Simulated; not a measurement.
**ZrNi: computed property card**

ZrNi:
```xyz
4
Lattice="1.6259 -4.9427 0.0000 1.6259 4.9427 0.0000 0.0000 0.0000 4.0206" Properties=species:S:1:pos:R:3 pbc="T T T"
Zr     1.6259    -1.3724     1.0051
Zr     1.6259     1.3724     3.0154
Ni     1.6259    -4.1240     1.0051
Ni     1.6259     4.1240     3.0154
```

Space group Cmcm (No. 63); conventional cell a = 3.2518 Å, b = 9.8855 Å, c = 4.0206 Å, α = β = γ = 90.00°.

Method: DFT-PBEsol with PAW potentials. Geometry: relaxed at this level of theory. Other levels are named where they apply.

Cell and energy:

- Volume per atom = 16.16 Å³
- Density = 7.70 g/cm³
- Formation energy from the elements (no fitted shifts) = -0.47 eV/atom

Electronic structure:

- Electronic character = metallic (no gap)
- Density of states at the Fermi level = 0.62 states/eV per atom (mean over ±0.08 eV)
- Gap with spin–orbit coupling = none (metallic)

Mechanics:

* **Bulk modulus (Birch–Murnaghan fit)**: 150 GPa
* **Pressure derivative B′**: 4.1

Phonons:

Highest zone-centre frequency: 222 cm⁻¹
Zone-centre stability: no imaginary mode at Γ

Measured values beside these (the calculation is for a static lattice, so differences also hold thermal and zero-point effects unless the basis says static lattice):

| quantity | measured | PBEsol | basis and source |
|---|---|---|---|
| ΔH_f (eV/atom) | -0.52 | -0.47 | room temperature; 298 K; as given in Amanda Wang, Ryan Kingsbury, Matthew McDermott et al., Scientific Reports (2021), doi:10.1038/s41598-021-94550-5 |

The first step of the workflow began from a Materials Project structure, measured or hypothetical; the Crystallography Open Database files this formula in space group No. 63, but the cells were not matched. Whether it is the stable phase at ambient conditions was not checked. The PBEsol relaxation kept the symmetry of its start. No spin polarisation was allowed. As this level gives no gap, phonon frequencies hold no LO–TO term and depend on the k-mesh and smearing (Fermi–Dirac, 0.1 eV here). Axis ratios of metals converge slowly with the k-mesh, so a and c are less sure than the volume. The references are the lowest solids computed at this level, not always the standard phases. Scalar-relativistic: spin–orbit coupling is off unless named, which matters more the heavier the elements.

Potentials: the later of the program's two PAW sets.
